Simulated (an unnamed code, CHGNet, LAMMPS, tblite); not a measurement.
## Elastic constant C12 of fluorite CaF2: levels of theory against measurement

Reference value: 44 GPa (measured, temperature not stated, not corrected to a static lattice; as tabulated in Råsander and Moram (2015), arXiv:1505.02379).

| level (code) | value (GPa) | cell (Å³/atom) | difference (%) |
|---|---|---|---|
| ionic model grimes-caf2 (rigid ions, LAMMPS) | 40.8 | 13.80 | -7.3 |
| GFN2-xTB (tblite) | 36.9 | 9.40 | -16.1 |
| CHGNet 0.3.0 | 28.2 | 13.98 | -36 |
| LDA (unnamed code) | 59.1 | 12.59 | +34 |
| PBE (unnamed code) | 39.3 | 13.95 | -10.7 |
| PBEsol (unnamed code) | 46.6 | 13.27 | +5.9 |
| r²SCAN (unnamed code) | 48.5 | 13.41 | +10.2 |

Leaving aside ionic model grimes-caf2 (such potentials are often fitted to it): The reference's temperature isn't stated, so close values are not ranked against it. Off by more than 25 %, or 35 % on the side where a correction would as a rule narrow the miss (bounds picked here): CHGNet 0.3.0 (-36 %).

The reference isn't brought to a static lattice, while the calculations are for one, so the differences are not the levels' errors alone.  GFN2-xTB: the relaxed volume lies over a fifth from the starting cell. GFN2-xTB: the method was fitted mainly to molecules. GFN2-xTB: the run uses a supercell at the zone centre in place of a k mesh. Each level is taken at its own relaxed cell. Cutoffs differ between the levels. The unnamed code's density-functional and Hartree–Fock values are scalar-relativistic unless marked +SOC, with PAW data made under PBE.

Empirical potentials (ionic model grimes-caf2) are fitted to chosen data: where that held the value shown, agreement is built in, and what lay outside the fit can be far off. Machine-learned potentials (CHGNet 0.3.0) are trained on DFT data: a solid inside that data is no test of them.

Differences are worked out from the printed values.

The unnamed code is a program for electronic structure.
